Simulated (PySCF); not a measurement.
# hydrogen isocyanide (CHN): geometry, NMR shifts, spin-spin couplings, electronic excitations and core binding energies

Wanted: the NMR shifts, spin-spin couplings, electronic excitations and core binding energies of hydrogen isocyanide (CHN) (`[C-]#[NH+]`), by calculation.

Programs: PySCF 2.14.0, with density-fitted response routines of our own. Each step states its level of theory. These are calculated values for one molecule in the gas phase, unless marked as measured. Atoms count from 0, in the outputs and in this text.

### 1 The molecule as given

3 atoms, charge 0, multiplicity 1; geometry from: MMFF94s. The atoms were then displaced at random by about 0.03 Å, so the start is not that level's minimum.

Bonds of the start (Å): C0–N1 1.24, N1–H2 1.06.

### 2 Geometry optimisation at PBE0-D3(BJ)/def2-SVP

The job: settings as JSON, then the geometry in Å.

```
{"job": {"xc": "PBE0", "basis": "def2-SVP", "d3": "d3bj", "grid": 1, "shake": 0.03, "kind": "geom"}, "charge": 0, "multiplicity": 1}
C      1.164700     0.216240     0.012540
N     -0.066690     0.081360    -0.006470
H     -1.114420    -0.084400    -0.025960
```

Started as:

```sh
> OMP_NUM_THREADS=1 python probes_run.py task.json out
```

This one command runs all jobs of the session in turn.

**Question.** This job is followed by: GIAO PBE0/pcSseg-1 NMR shielding, non-relativistic, gas phase; B3LYP/pcJ-1 indirect spin-spin coupling, non-relativistic, gas phase; TDDFT wB97X-D/def2-SVPD, vertical, gas phase, core orbitals frozen in the response; GIAO KT2/pcSseg-2 NMR shielding, non-relativistic, gas phase; delta-SCF UKS SCAN, pcX-2 on the ionised atom, pcseg-1 elsewhere, spin-free X2C. Predict these results of the whole session: point group; rotational constants (main isotopes); 13C shifts against TMS (PBE0/pcSseg-1); 1H shifts against TMS (PBE0/pcSseg-1); 15N shifts against NH3 (PBE0/pcSseg-1); largest coupling of the table (B3LYP/pcJ-1); lowest singlet (wB97X-D/def2-SVPD); brightest single state of those computed; lowest triplet; vertical ionisation energy (ΔSCF); N1s binding energies, SCAN/pcX-2; range of the shift of C0.

**Answer**, as computed:

| quantity | value |
| --- | --- |
| point group | Cinfv |
| rotational constants (main isotopes) | 45.20, 45.20 GHz |
| 13C shifts against TMS (PBE0/pcSseg-1) | 181.2 ppm |
| 1H shifts against TMS (PBE0/pcSseg-1) | 3.71 ppm |
| 15N shifts against NH3 (PBE0/pcSseg-1) | 174.8 ppm |
| largest coupling of the table (B3LYP/pcJ-1) | 1J(N,H) N1–H2, -125.7 Hz |
| lowest singlet (wB97X-D/def2-SVPD) | 8.18 eV (152 nm), f = 0.075 |
| brightest single state of those computed | state 10, 11.87 eV, f = 0.460 |
| lowest triplet | 5.89 eV |
| vertical ionisation energy (ΔSCF) | 12.07 eV |
| N1s binding energies, SCAN/pcX-2 | N1 407.17 eV |
| range of the shift of C0 | 160.0 to 181.2 ppm |

In words: The start was shaken at random, so part of the energy gained undoes that. Relaxing lowered the energy by 0.298 eV in 7 steps; the close pair that moved most is C0–N1, from 1.239 to 1.171 Å. No frequency check was run at this level, so the end point may be a saddle. At PBE0/pcSseg-1: The widest tensor belongs to C0: span 406 ppm, with a paramagnetic part of -252 ppm. Of the pairs tabulated at B3LYP/pcJ-1, N1–H2 couples most strongly (-125.7 Hz; Fermi contact -124.1 Hz). The first singlet state (HOMO→LUMO 0.72, HOMO→LUMO+1 0.26) lies at 8.18 eV and is bright; of the 10 states computed, the strongest absorption comes from state 10 at 11.87 eV (the last computed, so partners may be missing). The lowest triplet lies 2.29 eV below the lowest singlet (triplets in Tamm-Dancoff, singlets in full TDDFT). At wB97X-D/def2-SVPD, the highest states lie near or above the ionisation energy, where they hang on the basis. ΔSCF puts the ionisation energy at 12.07 eV, 0.95 eV above −ε(HOMO). The dipole moment, 3.11 D, compares with 3.05 D measured. In ppm, C0 moves most: its shift spreads over 21.2 ppm, from 160.0 (KT2/pcSseg-2) to 181.2 (PBE0/pcSseg-1).

**Sources of the measured values.**

NIST CCCBDB Release 22 (SRD 101), experimental dipoles reports, for the gas: dipole moment 3.05 D.

Cost: 6 timed runs behind this (inputs of 3 atoms) took 0.88 to 2.1 s of wall time each (median 1.5 s), on one thread of Arm Neoverse V1. Among them: B3LYP/pcJ-1 indirect spin-spin coupling, 0.88 s; PBE0/pcSseg-1 NMR shielding, 1.3 s; TDDFT wB97X-D/def2-SVPD, 1.6 s; KT2/pcSseg-2 NMR shielding, 1.6 s; PBE0-D3(BJ)/def2-SVP geometry optimisation, 2.1 s. The times give a sense of scale, and aren't a controlled comparison. The hosts were shared, so the times are rough.
